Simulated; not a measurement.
Equilibrium lattice constant a of some III–V compounds

Method: r²SCAN (PAW). References are measured values corrected to a static lattice or taken at low temperature (these still hold zero-point motion).

Values in Å.

```
solid             reference  r²SCAN  error (%)
----------------  ---------  ------  ---------
zinc-blende GaAs      5.64*   5.667      +0.48
zinc-blende BP       4.525*   4.537      +0.27
zinc-blende InP      5.858*   5.907      +0.84
zinc-blende InSb     6.468*   6.556      +1.36
zinc-blende GaP      5.439*   5.451      +0.22
cubic BN             3.593*   3.610      +0.47
zinc-blende InAs     6.047*   6.109      +1.03
wurtzite AlN          3.111   3.107      -0.13
```

Over these 8 solids the mean error is +0.57 %, the mean absolute error 0.60 % (median 0.48 %), and the worst case zinc-blende InSb at +1.36 %; the value is above the reference in 7 of 8 cases.

A star marks references brought to a static lattice; the others are low-temperature values that still hold zero-point motion, which matters most for light elements.

Spin–orbit coupling is left out, also for the solids with elements from indium on (zinc-blende InP, zinc-blende InSb, zinc-blende InAs); its size isn't shown.

Differences are worked out from the printed values.

The program's density-functional and Hartree–Fock values are scalar-relativistic unless marked +SOC, with PAW data made under PBE.

Not in this set, of the III–V compounds with a reference value in our tables and a result at some level: 4 for a reference at room or unstated temperature (zinc-blende BAs, wurtzite GaN, zinc-blende GaN, zinc-blende GaSb); 2 for no value at r²SCAN (not run, a failed fit, an unstable or unbound cell, or a value held back for tests); 1 for a high-temperature or high-pressure phase (wurtzite BN). These can be a level's worst cases. At least 3 more with a reference value are held back for tests. Layered and molecular crystals are counted apart.

References as tabulated in Mejia-Rodriguez and Trickey (2018), arXiv:1807.09216; Goldzak et al. (2022), arXiv:2208.04865; arXiv:1206.3780.

The program is an electronic-structure code.
